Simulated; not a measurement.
According to HSE06 in a plane-wave PAW code, CdF2 in the fluorite structure (Fm-3m) relaxes to a = 5.418 Å. Cd has 8 nearest neighbours from 2.35 Å (cubic); F has 4 nearest neighbours from 2.35 Å (tetrahedral).

It is gapped at this level: 5.14 eV (indirect). The valence maximum lies at W and the conduction minimum at Γ. Gap from HSE06 with spin–orbit coupling: 5.13 eV (at the special points and the edges found without it).

The bulk modulus is 104 GPa. Bader charges are Cd +1.56, F -0.78 e.

Measured, for comparison: gap (eV) 7.80 [indirect W–Γ; temperature not stated; as given in Giancarlo Cappellini, Jürgen Furthmüller, Emiliano Cadelano et al., Physical Review B (2013), arXiv:1302.2571] against 5.14 (5.13 with spin–orbit coupling). The calculation is for a static lattice.

The HSE06 relaxation kept the symmetry of its start. The hybrid was solved on a coarse mesh, the path and, where they were found, the r²SCAN edge points; its band edges are the extreme levels among these. Spin–orbit coupling is left out wherever it is not named.

Potentials: the earlier of the program's two PAW sets. The files were generated under PBE; for other functionals the program regenerates the frozen cores, and for LDA and PBEsol the local potential too.
